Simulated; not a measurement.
Data sheet: Ru (DFT)

Ru:
```xyz
2
Lattice="2.7048 0.0000 0.0000 -1.3524 2.3424 0.0000 0.0000 0.0000 4.2661" Properties=species:S:1:pos:R:3 pbc="T T T"
Ru     0.0000     1.5616     1.0665
Ru     1.3524     0.7808     3.1996
```

Space group P6_3/mmc (No. 194), hcp (Mg type); conventional cell a = 2.705 Å, b = 2.705 Å, c = 4.266 Å, α = 90.00°, β = 90.00°, γ = 120.00°.

Method: r²SCAN in a plane-wave PAW code. Structure relaxed to zero pressure with the same functional. Other levels are named where they apply.

Cell and energy:

```
Item                   Value
---------------  -----------
Volume per atom     13.51 Å³
Density          12.42 g/cm³
```

Electronic structure:

```
Property                                                                    Result
------------------------------------  --------------------------------------------
Electronic character                                             metallic (no gap)
Density of states at the Fermi level  0.78 states/eV per atom (mean over ±0.08 eV)
Gap with spin–orbit coupling                                       none (metallic)
```

Mechanics:

```
Quantity                                                                                     Result
--------------------------------------------  -----------------------------------------------------
Bulk modulus (Birch–Murnaghan fit)                                                          338 GPa
Pressure derivative B′                                                                          4.8
Elastic constants (relaxed ions, GPa)         C11 = 609, C12 = 199, C13 = 186, C33 = 689, C44 = 197
Mechanical stability                                         stable (all eigenvalues of C positive)
Hill bulk and shear moduli                                                          338 and 208 GPa
Young's modulus                                                                             518 GPa
Poisson's ratio                                                                                0.24
Debye temperature from the elastic constants                                                  568 K
```

Phonons:

```
Property                                        Value
-----------------------------  ----------------------
Highest zone-centre frequency               256 cm^-1
Zone-centre stability          no imaginary mode at Γ
```

Measured values beside these (the calculation is for a static lattice, so differences also hold thermal and zero-point effects unless the basis says static lattice):

| quantity | measured | r²SCAN | basis and source |
|---|---|---|---|
| V (Å³/atom) | 13.45 | 13.51 | static lattice; 0 K; as given in K. Lejaeghere, V. Van Speybroeck, G. Van Oost et al., Critical reviews in solid state and materials sciences (2013), arXiv:1204.2733 |
| B₀ (GPa) | 318 | 338 | static lattice; 0 K; zero-point energy and finite temperature contributions removed; as given in Vázquez-Parga, Fernández-Martínez, Viñes, J. Chem. Theory Comput. (2023), doi:10.1021/acs.jctc.3c00612 |
| C11 (GPa) | 563 | 609 | temperature not stated; as given in Michael J. Mehl, Dimitrios A. Papaconstantopoulos, Physical review. B, Condensed matter (1996), arXiv:mtrl-th/9602003 |
| C12 (GPa) | 188 | 199 | temperature not stated; as given in Michael J. Mehl, Dimitrios A. Papaconstantopoulos, Physical review. B, Condensed matter (1996), arXiv:mtrl-th/9602003 |
| C13 (GPa) | 168 | 186 | temperature not stated; as given in Michael J. Mehl, Dimitrios A. Papaconstantopoulos, Physical review. B, Condensed matter (1996), arXiv:mtrl-th/9602003 |
| C33 (GPa) | 624 | 689 | temperature not stated; as given in Michael J. Mehl, Dimitrios A. Papaconstantopoulos, Physical review. B, Condensed matter (1996), arXiv:mtrl-th/9602003 |
| C44 (GPa) | 181 | 197 | temperature not stated; as given in Michael J. Mehl, Dimitrios A. Papaconstantopoulos, Physical review. B, Condensed matter (1996), arXiv:mtrl-th/9602003 |

The r²SCAN relaxation kept the symmetry of its start. The run is not spin-polarised. As this level gives no gap, shear constants depend on the k-mesh and smearing (Fermi–Dirac, 0.1 eV here). As this level gives no gap, phonon frequencies hold no LO–TO term and depend on the k-mesh and smearing (Fermi–Dirac, 0.1 eV here). Axis ratios of metals converge slowly with the k-mesh, so a and c are less sure than the volume. Spin–orbit coupling is left out wherever it is not named.

Potentials: the earlier of the program's two PAW sets. The files were generated under PBE; for other functionals the program regenerates the frozen cores, and for LDA and PBEsol the local potential too.
